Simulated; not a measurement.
In plane-wave PAW PBE, Sb2Pt in the cubic phase (Pa-3; Pt on 4a, Sb on 8c) relaxes to a = 6.553 Å. Pt has 6 nearest neighbours from 2.72 Å (octahedral); Sb has 4 nearest neighbours from 2.72 Å (tetrahedral). Its formation energy from the elements is -45 kJ/mol of atoms, with no fitted shifts.

Electronic character: metallic (no gap). Gap from PBE with spin–orbit coupling: none (metallic).

The bulk modulus is 104 GPa. The relaxed-ion elastic constants in GPa are C11 = 206, C12 = 53.1, C44 = 42.8. The elastic constants imply a Debye temperature near 265 K. The highest mode at Γ lies at 185 cm⁻¹. Bader charges are Pt -0.86, Sb +0.43 e.

Measured, for comparison: gap (eV) 0.11 [0 K or low temperature; as given in Y. Saeed, N. Singh, D. Parker et al., Journal of Applied Physics (2013), arXiv:1402.4256] against 0.00 (0.00 with spin–orbit coupling); a (Å) 6.440 [temperature not stated; as given in Y. Saeed, N. Singh, D. Parker et al., Journal of Applied Physics (2013), arXiv:1402.4256] against 6.553. The calculation is for a static lattice.

The cell was relaxed with PBE under the symmetry of its start. The run is not spin-polarised. As this level gives no gap, shear constants depend on the k-mesh and smearing (Fermi–Dirac, 0.1 eV here). As this level gives no gap, phonon frequencies hold no LO–TO term and depend on the k-mesh and smearing (Fermi–Dirac, 0.1 eV here). The references are the lowest solids computed at this level, not always the standard phases. Scalar-relativistic: spin–orbit coupling is off unless named, which matters more the heavier the elements.

Potentials: the later of the program's two PAW sets.
